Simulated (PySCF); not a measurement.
**Glyoxal (C2H2O2): geometry, NMR shifts, spin-spin couplings, electronic excitations and core binding energies**

What NMR shifts, spin-spin couplings, electronic excitations and core binding energies should Glyoxal (C2H2O2) (`O=CC=O`) show?

Computed with PySCF 2.14.0, with density-fitted response routines of our own, on a single molecule in the gas phase. Atoms count from 0, in the outputs and in this text.

## (1) The molecule as given

6 atoms, charge 0, multiplicity 1; geometry from: MMFF94s.

Bonds of the start (Å): O0–C1 1.22, C1–C2 1.50, C2–O3 1.22, C1–H4 1.10, C2–H5 1.10.

## (2) Optimising the geometry at PBE0-D3(BJ)/def2-SVP

Job settings and geometry (Å):

```
{"job": {"xc": "PBE0", "basis": "def2-SVP", "d3": "d3bj", "grid": 1, "kind": "geom"}, "charge": 0, "multiplicity": 1}
O      1.327929    -0.288595    -1.057131
C      0.737915    -0.131846    -0.000565
C     -0.737915     0.131848     0.000565
O     -1.327930     0.288594     1.057132
H      1.204097    -0.166705     0.995858
H     -1.204097     0.166704    -0.995859
```

**Question.** This job is followed by: GIAO PBE0/pcSseg-1 NMR shielding, non-relativistic, gas phase; B3LYP/pcJ-1 indirect spin-spin coupling, non-relativistic, gas phase; TDDFT wB97X-D/def2-SVPD, vertical, gas phase, core orbitals frozen in the response; GIAO PBE0/pcSseg-2 NMR shielding, non-relativistic, gas phase; delta-SCF UKS SCAN, pcX-2 on the ionised atom, pcseg-1 elsewhere, spin-free X2C. What will the session give for the following? point group; rotational constants (main isotopes); 13C shifts against TMS (PBE0/pcSseg-1, means over atoms taken as alike); 1H shifts against TMS (PBE0/pcSseg-1, means over atoms taken as alike); 17O shifts against H2O (PBE0/pcSseg-1, means over atoms taken as alike); largest coupling of the table (B3LYP/pcJ-1); lowest singlet (wB97X-D/def2-SVPD); brightest single state of those computed; lowest triplet; vertical ionisation energy (ΔSCF); vertical electron affinity (ΔSCF); O1s binding energies, SCAN/pcX-2; range of the shift of O0.

The runs gave:

| quantity | value |
| --- | --- |
| point group | C2h |
| rotational constants (main isotopes) | 56.07, 4.81, 4.43 GHz |
| 13C shifts against TMS (PBE0/pcSseg-1, means over atoms taken as alike) | 194.5 ppm |
| 1H shifts against TMS (PBE0/pcSseg-1, means over atoms taken as alike) | 9.07 ppm |
| 17O shifts against H2O (PBE0/pcSseg-1, means over atoms taken as alike) | 749.5 ppm |
| largest coupling of the table (B3LYP/pcJ-1) | 1J(C,H) C1–H4, 188.6 Hz |
| lowest singlet (wB97X-D/def2-SVPD) | 2.74 eV (452 nm), f = 0.000 |
| brightest single state of those computed | state 5, 8.12 eV, f = 0.313 |
| lowest triplet | 2.20 eV |
| vertical ionisation energy (ΔSCF) | 10.65 eV |
| vertical electron affinity (ΔSCF) | 0.85 eV |
| O1s binding energies, SCAN/pcX-2 | O0 539.54 eV |
| range of the shift of O0 | 733.8 to 749.5 ppm |

The optimisation took 8 steps and gained 0.052 eV; among the close pairs (by a distance rule), C2–O3 changed most, from 1.220 to 1.199 Å. No frequency check was run at this level, so the end point may be a saddle. At PBE0/pcSseg-1: The largest span, 1466 ppm, is at O0, O3, where the paramagnetic term is -813 ppm. Of the pairs tabulated at B3LYP/pcJ-1, C1–H4 (mean over like pairs) couples most strongly (188.6 Hz; Fermi contact 188.6 Hz). The lowest computed singlet (2.74 eV, vertical) stands against 2.72 eV for the lowest singlet in the measured list; the two are paired by order alone, not by symmetry. The lowest computed triplet (2.20 eV, vertical) stands against 2.50 eV for the lowest triplet in the measured list; the two are paired by order alone, not by symmetry. The first singlet state (HOMO→LUMO 0.98) lies at 2.74 eV and is dark; of the 10 states computed, the strongest absorption comes from state 5 at 8.12 eV. The lowest triplet lies 0.55 eV below the lowest singlet (triplets in Tamm-Dancoff, singlets in full TDDFT). The orbital energy would give 9.90 eV for ionisation, ΔSCF gives 10.65 eV. Across the 2 runs the shift of O0 (with its like atoms) moves most, between 733.8 (PBE0/pcSseg-2) and 749.5 ppm (PBE0/pcSseg-1). Part of that comes from the computed reference.

**Sources of the measured values.**

Loos, Lipparini, Boggio-Pasqua, Scemama, Jacquemin (2019), arXiv:1912.04173, literature columns reports, for the gas: excitation to 3A u(n->pi*) 2.5 eV; excitation to 1A u(n->pi*) 2.8 eV.

From Analytical gradients for NEO-TDDFT (2021), arXiv:2105.05191, experiment column, for the gas: excitation to 1A u(S1) 2.72 eV.

Timing: 6 timed runs behind this (inputs of 6 atoms) took 6.2 to 28 s of wall time each (median 14 s), on one thread (processor not recorded). Among them: PBE0/pcSseg-1 NMR shielding, 6.2 s; B3LYP/pcJ-1 indirect spin-spin coupling, 14 s; PBE0/pcSseg-2 NMR shielding, 14 s; PBE0-D3(BJ)/def2-SVP geometry optimisation, 19 s; TDDFT wB97X-D/def2-SVPD, 28 s. The times give a sense of scale, and aren't a controlled comparison.
